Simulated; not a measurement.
## Heat spreaders: bulk value against film value

Screening note. A high bulk conductivity rests on phonons with long mean free paths, and thin layers cut exactly those.

The yardstick is cubic BN. Boundaries 200 nm apart add a scattering rate |v|/L to each mode. Flux 2 GW/m² across the layer.

**Data**

Computed with a plane-wave PAW program. bulk κ: PBE, phonon Boltzmann equation with three-phonon and isotope scattering, 300 K, full solution, mean over directions; bulk κ by relaxation time, film κ, the median mean free path: PBE, phonon Boltzmann equation with three-phonon and isotope scattering, 300 K, relaxation-time approximation.

Model: share kept = film value/bulk value, both by relaxation time; drop = flux × thickness/κ; relative value = κ_film/κ_film,ref.

```tsv
crystal	bulk κ (W/(m·K))	bulk κ, relaxation time (W/(m·K))	κ at 200 nm (W/(m·K))	median mean free path (nm)	measured κ near 300 K (W/(m·K))	share kept (%)	temperature drop (K)	film κ (relative)
KI (rock salt)	1.4	1.3	1.1	13	2.60	85	360	3.8e-3
RbCl (rock salt)	1.8	1.7	1.5	9.8	2.80	88	270	5.2e-3
SrCl2 (fluorite)	2.1	1.9	1.7	4.7	2.30	89	240	5.9e-3
KBr (rock salt)	2.6	2.4	2.1	12	3.40	88	190	7.2e-3
CdF2 (fluorite)	2.8	2.2	2.1	1.5	4.30	95	190	7.2e-3
SrO (rock salt)	9.2	9.0	6.1	41	–	68	66	0.021
NaF (rock salt)	22	18	15	16	–	83	27	0.052
cubic BN, reference	760	670	290	250	760	43	1.4	1.00
```

Runs started from generated or typed cells of the structure named: cubic BN. Over 15 meV/atom above the lowest phase of their formula at hand: cubic BN (60 meV/atom, r²SCAN). Spin–orbit coupling is left out unless named.

**Worked example**

For SrCl2, step by step:

1. share kept: 100 × 1.7/1.9 = 89 %
2. temperature drop: 2 GW/m² × 200 nm/1.7 = 240 K
3. relative film κ: 1.7/290 = 5.9e-3

**Result**

In order of relative film κ, highest first: cubic BN (1.00 ± 0.18), NaF (0.052 ± 0.0093), SrO (0.021 ± 0.0038), KBr (7.2e-3 ± 0.0013) ≈ CdF2 (7.2e-3 ± 0.0013) ≈ SrCl2 (5.9e-3 ± 0.0011) ≈ RbCl (5.2e-3 ± 0.00093), KI (3.8e-3 ± 0.00068). The ± follows from allowances picked for this note (film κ 15 %, 10 % for the model), carried to first order and added in quadrature, each row's own inputs moving alone; ≈ joins neighbours closer than their two ± added in quadrature. 0 of the 7 others clearly beat the reference on this figure.

The usual expectation is that bulk κ rises with the median mean free path (κ is heat capacity times speed times path, and the path varies most). These rows show that weakly (rank correlation 0.57 over 8 rows).

Bulk κ, computed minus measured: KI −46 %, RbCl −36 %, SrCl2 −9 %, KBr −24 %, CdF2 −35 %, cubic BN 0 %. The miss passes 2.5 times the allowance (10 % at least for gaps, and where none is set) for KI; the cause may lie in the method, in the phase or state computed, or in the measured entry.

**Caveats**

Four-phonon, defect and interface scattering are left out, and supercells and meshes follow a common rule, not a convergence test for each crystal. Rows are perfect crystals in the structures named, stable or not; films, defects and interfaces will differ. The rows are a sample and no shortlist: familiar crystals first, some related and some not, whatever their agreement with measurement; tables with many equal figures were not kept. As a rule kept out of such tables: 4f compounds, open-shell compounds run without a Hubbard term, cells found unstable in the tests at hand, cells close to a higher symmetry, and runs set to a pressure or over 12 % in volume from the crystal's fullest run. A dash marks a value that is not given here.

A measured value of the kinds listed is shown where the reference table holds a checked lead value of that kind for the structure, not marked there as doubtful, approximate or recalled, whatever its agreement with ours; values from the Materials Project, the COD, web pages and sources after 2024 are not used, and direct gaps only where our runs find the gap direct. Measured values: KI κ (lattice; room temperature; 300 K), RbCl κ (lattice; room temperature; 300 K), KBr κ (lattice; room temperature; 300 K), cubic BN κ (lattice; room temperature; 300 K), as given in Toher et al. 2017, arXiv:1611.05714. SrCl2 κ (lattice; room temperature; 300 K), CdF2 κ (lattice; room temperature; 300 K), as given in arXiv:1611.05481. Differences from them hold thermal and zero-point effects unless the basis says static lattice.
